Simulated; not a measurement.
## Data sheet: Cs (DFT)

Cs:
```
CELL_PARAMETERS angstrom
     -3.13386     3.13386     3.13386
      3.13386    -3.13386     3.13386
      3.13386     3.13386    -3.13386
ATOMIC_POSITIONS crystal
  Cs 0.00000 0.00000 0.00000
```

Space group Im-3m (No. 229), bcc (W type); conventional cell a = 6.2677 Å, b = 6.2677 Å, c = 6.2677 Å, α = 90.00°, β = 90.00°, γ = 90.00°.

Method: plane-wave PAW r²SCAN. The cell and atoms are relaxed at this level. Other levels are named where they apply.

Cell and energy:

```
Property              Value
---------------  ----------
Volume per atom   123.11 Å³
Density          1.79 g/cm³
```

Electronic structure:

```
Item                                                                        Value
------------------------------------  -------------------------------------------
Electronic character                                            metallic (no gap)
Density of states at the Fermi level  1.2 states/eV per atom (mean over ±0.08 eV)
Gap with spin–orbit coupling                                      none (metallic)
```

Mechanics:

```
Property                                                                      Result
--------------------------------------------  --------------------------------------
Bulk modulus (Birch–Murnaghan fit)                                           1.9 GPa
Pressure derivative B′                                                           3.5
Elastic constants (relaxed ions, GPa)                C11 = 2.2, C12 = 1.6, C44 = 1.2
Mechanical stability                          stable (all eigenvalues of C positive)
Hill bulk and shear moduli                                           1.8 and 0.7 GPa
Young's modulus                                                              1.8 GPa
Poisson's ratio                                                                 0.33
Debye temperature from the elastic constants                                  41.3 K
```

Phonons:

```
Item                                                   Result
-------------------------------  ----------------------------
Dynamical stability on the path  stable (no imaginary branch)
Zero-point energy                                4.1 meV/atom
Vibrational entropy at 300 K          83.1 J/(K·mol of atoms)
```

Measured values beside these (the calculation is for a static lattice, so differences also hold thermal and zero-point effects unless the basis says static lattice):

```tsv
quantity	measured	r²SCAN	basis and source
a (Å)	6.039	6.268	static lattice; 0 K; as given in Gábor I. Csonka, John P. Perdew, Adrienn Ruzsinszky et al., Physical Review B (2009), arXiv:0903.4037
B₀ (GPa)	2.1	1.9	static lattice; 0 K; corrected for temperature and zero-point phonon effects; as given in H. Levämäki, M. P. J. Punkkinen, K. Kokko et al., Physical Review B (2014), arXiv:1402.3671
C11 (GPa)	2.6	2.2	temperature not stated; as given in arXiv:1601.06701
C12 (GPa)	2.2	1.6	temperature not stated; as given in arXiv:1601.06701
C44 (GPa)	1.6	1.2	temperature not stated; as given in arXiv:1601.06701
```

The cell was relaxed with r²SCAN under the symmetry of its start. As this level gives no gap, shear constants depend on the k-mesh and smearing (Fermi–Dirac, 0.1 eV here). As this level gives no gap, phonon frequencies hold no LO–TO term and depend on the k-mesh and smearing (Fermi–Dirac, 0.1 eV here). Scalar-relativistic: spin–orbit coupling is off unless named, which matters more the heavier the elements.

Potentials: the later of the program's two PAW sets.
